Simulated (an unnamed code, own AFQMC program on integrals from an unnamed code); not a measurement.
# C₂H₂ (singlet): AFQMC on the coupled-cluster ladder at distance C1–C2 = 1.740 Å, cc-pVDZ

How near does AFQMC come to the top of the ladder for C₂H₂ (singlet)?

The runs use the unnamed code, Gaussian basis, and an in-house AFQMC program on its integrals; all values are calculated; cc-pVDZ, frozen cores.

To be run: PBE (unrestricted); r2SCAN (unrestricted); PBE0 (unrestricted); B3LYP (unrestricted); wB97M-V (unrestricted); B2PLYP (unrestricted); CCSD(T) on RHF; CCSDT(Q) on RHF; Phaseless AFQMC, CISD trial on RHF; Phaseless AFQMC, single-determinant trial on RHF; UHF; CCSD(T) on UHF; CCSDT(Q) on UHF; Phaseless AFQMC, CISD trial on UHF; Phaseless AFQMC, single-determinant trial on UHF.

5 further runs of the same task are left out: 1 for a known fault of the program, 4 that didn't finish.

### 1 The system

The geometry derives from a PBE0/def2-TZVP stationary point (not a proven minimum). One bond is set to the value named and the two fragments are kept rigid.

4 atoms, charge 0, spin multiplicity 1.

Atoms are counted from 1 here; the program's logs count them from 0.

Bond lengths: C1–H3 1.088 Å, C1–H4 1.088 Å. Angles: H3–C1–H4 119.4°.

### 2 PBE (unrestricted)

Contents of in.yaml:

```yaml
crystal:
  periodic: [false, false, false]
  atoms:
    - {symbol: C, position_ang: [0.000000, 0.000000, 0.760125]}
    - {symbol: C, position_ang: [0.000000, 0.000000, -0.979875]}
    - {symbol: H, position_ang: [0.000000, -0.939613, 1.309286]}
    - {symbol: H, position_ang: [0.000000, 0.939613, 1.309286]}
basis:
  gaussian: {orbitals: cc-pVDZ}
magnetization: {spin_polarized: true, initial_magnetization: 0}
hamiltonian: {xc: {name: PBE}}
output: {orbitals: {seedname: orbitals}}
```

Run with:

```
$ dft run in.yaml --threads 1 --pin off --events-out ev --progress --plain --max-ram 1382MiB
```

The program printed:

```text
Functional definition: PBE
  name "PBE"
  cite "Perdew, Burke & Ernzerhof, Phys. Rev. Lett. 77, 3865 (1996) doi:10.1103/PhysRevLett.77.3865"
  parent pbe
  parameter kappa = 0.804
  parameter beta = 0.06672455060314922
  exchange = pbe_x(kappa = kappa, mu = beta*pi^2/3)
  correlation = pbe_c(beta = beta)
476 factors; their error is unknown
mean field evaluation 1: about -2088.8038 eV, gradient 3.9e1 eV
mean field evaluation 2: about -1977.4503 eV, gradient 1.1e2 eV
mean field evaluation 4: about -2096.5150 eV, gradient 7.1e0 eV
mean field evaluation 8: about -2096.8806 eV, gradient 1.3e-1 eV
mean field evaluation 16: about -2096.8612 eV, gradient 1.4e-5 eV
mean field evaluation 32: about -2096.8613 eV, gradient 2.6e-5 eV
mean field evaluation 64: about -2096.1234 eV, gradient 9.5e-1 eV
mean field evaluation 96: about -2096.8221 eV, gradient 5.5e-1 eV
mean field -2096.86134929 eV, -77.0582332826 hartree, gradient 3.6e-6 eV, S^2 0.020597; 13 other end points of the search recorded, 0 dependent functions left out
reference -2096.86137129 eV, -77.0582340911 hartree; 7, 7 occupied and 31, 31 virtual orbitals, 476 factors
Total energy: -2096.86137129 eV, -77.0582340911 hartree
```

Wall time 3.4 s (1 thread of Arm Neoverse V2, shared host).

From the report: ⟨S²⟩ of the determinant 0.021 (pure singlet: 0.00).

### 3 r2SCAN (unrestricted)

Changes to in.yaml since step 2:

```diff
@@ -10,3 +10,2 @@
 magnetization: {spin_polarized: true, initial_magnetization: 0}
-hamiltonian: {xc: {name: PBE}}
-output: {orbitals: {seedname: orbitals}}
+hamiltonian: {xc: {name: r2SCAN}}
```

Same command.

The program printed, cut to the lines that bear on the results:

```text
Functional definition: r2SCAN
  name "r2SCAN"
  cite "Furness, Kaplan, Ning, Perdew & Sun, J. Phys. Chem. Lett. 11, 8208 (2020) doi:10.1021/acs.jpclett.0c02405"
  cite "Furness, Kaplan, Ning, Perdew & Sun, J. Phys. Chem. Lett. 11, 9248 (2020) doi:10.1021/acs.jpclett.0c03077"
  parent r2scan
[...]
476 factors; their error is unknown
[...]
mean field -2098.27570605 eV, -77.1102099350 hartree, gradient 8.6e-6 eV, S^2 0.351451; 12 other end points of the search recorded, 0 dependent functions left out
reference -2098.27571231 eV, -77.1102101649 hartree; 7, 7 occupied and 31, 31 virtual orbitals, 476 factors
Total energy: -2098.27571231 eV, -77.1102101649 hartree
```

Run time: 11 s. Hardware: 1 thread of Arm Neoverse V2, shared host.

From the report: ⟨S²⟩ of the determinant 0.351 (pure singlet: 0.00).

### 4 PBE0 (unrestricted)

Changes to in.yaml since step 3:

```diff
@@ -10,2 +10,3 @@
 magnetization: {spin_polarized: true, initial_magnetization: 0}
-hamiltonian: {xc: {name: r2SCAN}}
+hamiltonian: {xc: {name: PBE0}}
+output: {orbitals: {seedname: orbitals}}
```

Same command.

The program printed, cut to the lines that bear on the results:

```text
Functional definition: PBE0
  name "PBE0"
  cite "Adamo & Barone, J. Chem. Phys. 110, 6158 (1999) doi:10.1063/1.478522"
  cite "Perdew, Burke & Ernzerhof, Phys. Rev. Lett. 77, 3865 (1996) doi:10.1103/PhysRevLett.77.3865"
  parent pbe
[...]
352 factors; integrals over basis functions are off by at most 1.7e-3 eV
[...]
mean field -2096.83634370 eV, -77.0573143441 hartree, gradient 5.8e-6 eV, S^2 0.312182; 6 other end points of the search recorded, 0 dependent functions left out
reference -2096.83636004 eV, -77.0573149448 hartree; 7, 7 occupied and 31, 31 virtual orbitals, 352 factors
Total energy: -2096.83636004 eV, -77.0573149448 hartree
```

Wall time 1.8 s (1 thread of Arm Neoverse V2, shared host).

From the report: ⟨S²⟩ of the determinant 0.312 (pure singlet: 0.00).

### 5 B3LYP (unrestricted)

Changes to in.yaml since step 4:

```diff
@@ -10,3 +10,2 @@
 magnetization: {spin_polarized: true, initial_magnetization: 0}
-hamiltonian: {xc: {name: PBE0}}
-output: {orbitals: {seedname: orbitals}}
+hamiltonian: {xc: {name: B3LYP}}
```

Same command.

The program printed, cut to the lines that bear on the results:

```text
Functional definition: B3LYP
  name "B3LYP"
  cite "Stephens, Devlin, Chabalowski & Frisch, J. Phys. Chem. 98, 11623 (1994) doi:10.1021/j100096a001"
  cite "Becke, Phys. Rev. A 38, 3098 (1988) doi:10.1103/PhysRevA.38.3098"
  cite "Lee, Yang & Parr, Phys. Rev. B 37, 785 (1988) doi:10.1103/PhysRevB.37.785"
  cite "Vosko, Wilk & Nusair, Can. J. Phys. 58, 1200 (1980) doi:10.1139/p80-159"
[...]
352 factors; integrals over basis functions are off by at most 1.7e-3 eV
[...]
mean field -2099.78071685 eV, -77.1655180619 hartree, gradient 4.2e-6 eV, S^2 0.179466; 5 other end points of the search recorded, 0 dependent functions left out
reference -2099.78087978 eV, -77.1655240492 hartree; 7, 7 occupied and 31, 31 virtual orbitals, 352 factors
Total energy: -2099.78087978 eV, -77.1655240492 hartree
```

Run time: 1.4 s. Hardware: 1 thread of Arm Neoverse V2, shared host.

From the report: ⟨S²⟩ of the determinant 0.179 (pure singlet: 0.00).

### 6 wB97M-V (unrestricted)

Changes to in.yaml since step 5:

```diff
@@ -10,2 +10,3 @@
 magnetization: {spin_polarized: true, initial_magnetization: 0}
-hamiltonian: {xc: {name: B3LYP}}
+hamiltonian: {xc: {name: wB97M-V}}
+output: {orbitals: {seedname: orbitals}}
```

Same command.

The program printed, cut to the lines that bear on the results:

```text
Functional definition: wB97M-V
  name "wB97M-V"
  cite "Mardirossian & Head-Gordon, J. Chem. Phys. 144, 214110 (2016) doi:10.1063/1.4952647"
  cite "Becke, J. Chem. Phys. 107, 8554 (1997) doi:10.1063/1.475007"
  cite "Vydrov & Van Voorhis, J. Chem. Phys. 133, 244103 (2010) doi:10.1063/1.3521275"
  # Of w^i u^j: cxij and so on, Table III.
[...]
  gx(w, u) = 1 - cx + cx01*u + cx10*w
  gss(w, u) = css00 + css04*u^4 + css10*w + css20*w^2 + css43*w^4*u^3
  gos(w, u) = cos00 + cos10*w + (cos20 + cos21*u)*w^2 + (cos60 + cos61*u)*w^6
[...]
      + integral(e_c_pw_mod_opposite_spin*gos(b97_w_opposite, b97_u_opposite)) + vv10(b, c)
352 factors; integrals over basis functions are off by at most 1.7e-3 eV
118 factors; integrals over basis functions are off by at most 1.8e-5 eV
[...]
mean field -2098.57094176 eV, -77.1210596471 hartree, gradient 1.2e-5 eV, S^2 0.113796; 5 other end points of the search recorded, 0 dependent functions left out
reference -2098.57096693 eV, -77.1210605720 hartree; 7, 7 occupied and 31, 31 virtual orbitals, 352 factors
Total energy: -2098.57096693 eV, -77.1210605720 hartree
```

It took 5 s on 1 thread of Arm Neoverse V2, shared host.

From the report: ⟨S²⟩ of the determinant 0.114 (pure singlet: 0.00).

### 7 B2PLYP (unrestricted)

Changes to in.yaml since step 6:

```diff
@@ -10,3 +10,3 @@
 magnetization: {spin_polarized: true, initial_magnetization: 0}
-hamiltonian: {xc: {name: wB97M-V}}
-output: {orbitals: {seedname: orbitals}}
+hamiltonian: {xc: {name: B2PLYP}}
+correlation: {electrons: outside_noble_gas}
```

The command is unchanged.

The program printed, cut to the lines that bear on the results:

```text
Functional definition: B2PLYP
  name "B2PLYP"
  cite "Grimme, J. Chem. Phys. 124, 034108 (2006) doi:10.1063/1.2148954"
  cite "Becke, Phys. Rev. A 38, 3098 (1988) doi:10.1103/PhysRevA.38.3098"
  cite "Lee, Yang & Parr, Phys. Rev. B 37, 785 (1988) doi:10.1103/PhysRevB.37.785"
[...]
352 factors; integrals over basis functions are off by at most 1.7e-3 eV
[...]
mean field -2095.21870794 eV, -76.9978673264 hartree, gradient 1.3e-6 eV, S^2 0.588322; 8 other end points of the search recorded, 0 dependent functions left out
2 core orbitals not correlated: weight in the atoms' cores, before any rotation towards them, 1.000 or more for the frozen orbitals, at most 0.000 for the correlated occupied ones
reference -2095.21881106 eV, -76.9978711161 hartree; 5, 5 occupied and 31, 31 virtual orbitals, 352 factors
second order -7.32702957 eV of doubles, -0.00000000 eV of singles
Total energy: -2097.19710904 eV, -77.0705722260 hartree
```

It took 2.8 s on 1 thread of Arm Neoverse V2, shared host.

From the report: ⟨S²⟩ of the determinant 0.588 (pure singlet: 0.00). The determinant is far from a pure spin state, so its energy mixes those of several spin states (harmless only where they are near-degenerate, as at dissociation).

### 8 CCSD(T) on RHF

Changes to in.yaml since step 7:

```diff
@@ -9,4 +9,3 @@
   gaussian: {orbitals: cc-pVDZ}
-magnetization: {spin_polarized: true, initial_magnetization: 0}
-hamiltonian: {xc: {name: B2PLYP}}
-correlation: {electrons: outside_noble_gas}
+magnetization: {spin_polarized: false}
+correlation: {method: ccsd_t, electrons: outside_noble_gas, hamiltonian_folder: ham}
```

The command is unchanged.

The program printed, cut to the lines that bear on the results:

```text
Functional definition: HF
  name "HF"
  cite "Fock, Z. Phys. 61, 126 (1930) doi:10.1007/BF01340294"
  parent pbe
[...]
352 factors; integrals over basis functions are off by at most 1.7e-3 eV
[...]
mean field -2085.70586159 eV, -76.6482766711 hartree, gradient 3.0e-6 eV, S^2 0.000000; 0 other end points of the search recorded, 0 dependent functions left out; unrestricted orbitals would lower it
unrestricted determinant -2086.85398973 eV, -76.6904696022 hartree, S^2 1.0284
2 core orbitals not correlated: weight in the atoms' cores, before any rotation towards them, 1.000 or more for the frozen orbitals, at most 0.000 for the correlated occupied ones
reference -2085.70586159 eV, -76.6482766711 hartree; 5, 5 occupied and 31, 31 virtual orbitals, 352 factors
second order -7.16867813 eV of doubles, -0.00000000 eV of singles
cycle   1  -7.46329129 eV  change   -2.9e-1 eV  update   1.1e-1
[...]
cycle  10  -8.03738222 eV  change    9.2e-6 eV  update   1.0e-5
perturbative correction -0.42971493 eV, -0.0157917325 hartree
Total energy: -2094.17295874 eV, -76.9594367522 hartree
```

Run time: 0.36 s. Hardware: 1 thread of Arm Neoverse V2, shared host.

From the report: correlation -8.4671 eV; T1 0.023; largest double amplitude 0.25.

This run also writes the integrals to the folder ham.

### 9 CCSDT(Q) on RHF

Changes to in.yaml since step 8:

```diff
@@ -10,2 +10,2 @@
 magnetization: {spin_polarized: false}
-correlation: {method: ccsd_t, electrons: outside_noble_gas, hamiltonian_folder: ham}
+correlation: {method: ccsdt_q, electrons: outside_noble_gas}
```

Same command.

The program printed, cut to the lines that bear on the results:

```text
Functional definition: HF
  name "HF"
  cite "Fock, Z. Phys. 61, 126 (1930) doi:10.1007/BF01340294"
  parent pbe
[...]
698 factors; integrals over basis functions are off by at most 1.4e-7 eV
[...]
mean field -2085.70587045 eV, -76.6482769969 hartree, gradient 3.0e-6 eV, S^2 0.000000; 0 other end points of the search recorded, 0 dependent functions left out; unrestricted orbitals would lower it
unrestricted determinant -2086.85400373 eV, -76.6904701167 hartree, S^2 1.0283
2 core orbitals not correlated: weight in the atoms' cores, before any rotation towards them, 1.000 or more for the frozen orbitals, at most 0.000 for the correlated occupied ones
reference -2085.70587045 eV, -76.6482769969 hartree; 5, 5 occupied and 31, 31 virtual orbitals, 698 factors
second order -7.16871313 eV of doubles, -0.00000000 eV of singles
cycle   1  -7.46329495 eV  change   -2.9e-1 eV  update   1.2e-1
[...]
cycle  17  -8.48943578 eV  change    5.9e-7 eV  update   9.6e-7
perturbative correction -0.04998621 eV, -0.0018369594 hartree
Total energy: -2094.24529244 eV, -76.9620949668 hartree
```

It took 2.8 s on 1 thread of Arm Neoverse V2, shared host.

From the report: correlation -8.5394 eV; T1 0.023; largest double amplitude 0.29.

### 10 Phaseless AFQMC, CISD trial on RHF

It reads the integrals that the CCSD(T) run on this determinant wrote.

Run with:

```
$ afqmc ham --method phaseless --trial cisd --walkers 60 --populations 1 --least-time 40 --time-step 0.005 --steps-per-block 50 --equilibration-blocks 40 --max-blocks 300 --target-error 0.00076 --factor-cut 1e-05 --seed 2487 --release-times 0.24,0.51,0.99,1.62,2.4 --release-step 0.03 --release-every 4 --taylor-order 6
```

The program printed:

```text
orbitals 36  electrons 5 5  factors 272 of 352
reference energy -76.64827667 Eh
CCSD correlation -0.29536791 Eh in 12 cycles, weight of the determinant in the CISD state 0.8250
energy of the start -76.943645 Eh
 block  time / (1/Eh)  mean weight  energy / Eh
     1     0.250  0.9978  -76.940574
     2     0.500  1.0013  -76.942207
     3     0.750  0.9993  -76.947681
     4     1.000  0.9977  -76.948927
     5     1.250  0.9989  -76.944231
     6     1.500  0.9995  -76.948714
     7     1.750  1.0017  -76.949409
     8     2.000  0.9999  -76.947709
     9     2.250  1.0011  -76.947421
    10     2.500  1.0003  -76.948083
    17     4.250  0.9997  -76.967758
    25     6.250  1.0006  -76.952311
    33     8.250  1.0005  -76.975051
    41    10.250  1.0008  -76.970551
    49    12.250  1.0005  -76.961532
    57    14.250  1.0012  -76.951145
    65    16.250  1.0019  -76.953146
    73    18.250  1.0002  -76.965425
    81    20.250  1.0003  -76.969836
    89    22.250  0.9989  -76.953003
    97    24.250  1.0007  -76.960699
   105    26.250  1.0001  -76.969459
   113    28.250  1.0019  -76.974733
   121    30.250  0.9969  -76.981495
   129    32.250  1.0003  -76.980994
   137    34.250  1.0020  -76.961434
   145    36.250  1.0005  -76.965609
   153    38.250  0.9993  -76.952161
   161    40.250  0.9995  -76.953324
   169    42.250  1.0013  -76.957939
   177    44.250  1.0017  -76.974602
   185    46.250  0.9995  -76.975305
   193    48.250  1.0001  -76.953486
   201    50.250  0.9990  -76.949136
   209    52.250  0.9999  -76.966115
   217    54.250  1.0009  -76.957142
   225    56.250  0.9993  -76.954876
   233    58.250  1.0023  -76.961557
   241    60.250  1.0018  -76.944339
   249    62.250  1.0020  -76.947986
   257    64.250  0.9970  -76.957425
   265    66.250  1.0019  -76.958831
   273    68.250  0.9970  -76.959759
   281    70.250  1.0011  -76.968423
   289    72.250  0.9996  -76.963347
   297    74.250  0.9985  -76.961757
   305    76.250  1.0016  -76.963518
   313    78.250  1.0009  -76.965764
   321    80.250  0.9985  -76.972471
   329    82.250  0.9994  -76.952466
   337    84.250  1.0009  -76.957443
blocks merged  error / Eh  count
     1  0.000655  300
     2  0.000805  150
     4  0.000936  75
     8  0.000990  37
    16  0.000871  18
    32  0.000725  9
released: time / (1/Eh)  energy / Eh  error  mean overlap
  0.24  -76.960044  0.001000  1.0138
  0.51  -76.962033  0.001035  1.0045
  0.99  -76.960749  0.000898  1.0187
  1.62  -76.961256  0.001179  1.0216
  2.40  -76.962761  0.001533  1.0355
energy -76.960603 +/- 0.000990 Eh
```

Energy -2094.2047 ± 0.0269 eV. Caveats: constraint bias not in the error.

### 11 Phaseless AFQMC, single-determinant trial on RHF

It reads the integrals that the CCSD(T) run on this determinant wrote.

Run with:

```
$ afqmc ham --method phaseless --trial hf --walkers 120 --populations 1 --least-time 40 --time-step 0.005 --steps-per-block 20 --equilibration-blocks 160 --max-blocks 600 --target-error 0.00228 --factor-cut 1e-05 --seed 2948 --taylor-order 6
```

The program printed:

```text
orbitals 36  electrons 5 5  factors 272 of 352
reference energy -76.64827667 Eh
CCSD correlation -0.29536791 Eh in 12 cycles, weight of the determinant in the CISD state 0.8250
energy of the start -76.648277 Eh
 block  time / (1/Eh)  mean weight  energy / Eh
     1     0.100  1.0010  -76.704979
     2     0.200  1.0002  -76.745990
     3     0.300  1.0023  -76.777522
     4     0.400  1.0014  -76.798470
     5     0.500  1.0010  -76.817734
     6     0.600  1.0021  -76.847762
     7     0.700  1.0032  -76.864496
     8     0.800  0.9996  -76.882615
     9     0.900  1.0004  -76.885450
    10     1.000  1.0013  -76.871114
    20     2.000  1.0022  -76.961508
    39     3.900  0.9989  -76.918561
    58     5.800  0.9992  -76.955448
    77     7.700  0.9993  -76.952379
    96     9.600  0.9997  -76.946773
   115    11.500  0.9982  -76.945652
   134    13.400  1.0021  -77.027684
   153    15.300  1.0016  -77.031779
   172    17.200  1.0007  -76.964878
   191    19.100  0.9990  -76.985203
   210    21.000  0.9998  -76.952565
   229    22.900  1.0022  -77.016802
   248    24.800  1.0004  -76.940246
   267    26.700  1.0010  -76.959592
   286    28.600  0.9987  -77.036748
   305    30.500  1.0013  -76.924799
   324    32.400  1.0004  -76.933825
   343    34.300  0.9998  -76.939811
   362    36.200  0.9987  -76.994141
   381    38.100  0.9987  -76.920324
   400    40.000  1.0006  -76.919841
   419    41.900  1.0013  -76.944734
   438    43.800  0.9996  -77.017618
   457    45.700  1.0018  -76.980616
   476    47.600  1.0004  -76.978632
   495    49.500  0.9982  -76.944088
   514    51.400  0.9997  -76.955642
   533    53.300  1.0019  -76.957281
   552    55.200  1.0000  -76.979526
   571    57.100  0.9996  -76.911220
   590    59.000  1.0005  -76.883725
   609    60.900  0.9996  -76.962832
   628    62.800  1.0006  -76.959607
   647    64.700  0.9989  -76.958310
   666    66.600  0.9995  -76.931622
   685    68.500  1.0008  -76.923668
   704    70.400  1.0023  -76.981529
   723    72.300  1.0005  -76.947362
   742    74.200  1.0000  -76.927592
blocks merged  error / Eh  count
     1  0.001483  600
     2  0.001927  300
     4  0.002490  150
     8  0.003026  75
    16  0.003393  37
    32  0.003564  18
    64  0.003640  9
energy -76.956213 +/- 0.003564 Eh
```

Hardware: 1 thread of Arm Neoverse V2, shared host.

Energy -2094.0852 ± 0.0970 eV. Caveats: constraint bias not in the error; error above the target.

### 12 UHF

Changes to in.yaml since step 9:

```diff
@@ -9,3 +9,4 @@
   gaussian: {orbitals: cc-pVDZ}
-magnetization: {spin_polarized: false}
-correlation: {method: ccsdt_q, electrons: outside_noble_gas}
+magnetization: {spin_polarized: true, initial_magnetization: 0}
+hamiltonian: {xc: hf}
+output: {orbitals: {seedname: orbitals}}
```

Run with:

```
$ dft run in.yaml --threads 1 --pin off --events-out ev --progress --plain --max-ram 1382MiB
```

The program printed, cut to the lines that bear on the results:

```text
Functional definition: HF
  name "HF"
  cite "Fock, Z. Phys. 61, 126 (1930) doi:10.1007/BF01340294"
  parent pbe
[...]
352 factors; integrals over basis functions are off by at most 1.7e-3 eV
[...]
mean field -2086.85398976 eV, -76.6904696032 hartree, gradient 6.7e-6 eV, S^2 1.028287; 11 other end points of the search recorded, 0 dependent functions left out
reference -2086.85398976 eV, -76.6904696032 hartree; 7, 7 occupied and 31, 31 virtual orbitals, 352 factors
Total energy: -2086.85398976 eV, -76.6904696032 hartree
```

Wall time 0.63 s (1 thread of Arm Neoverse V2, shared host).

From the report: ⟨S²⟩ of the determinant 1.028 (pure singlet: 0.00). The determinant is far from a pure spin state, so its energy mixes those of several spin states (harmless only where they are near-degenerate, as at dissociation).

(Continued in part 2 of 2.)
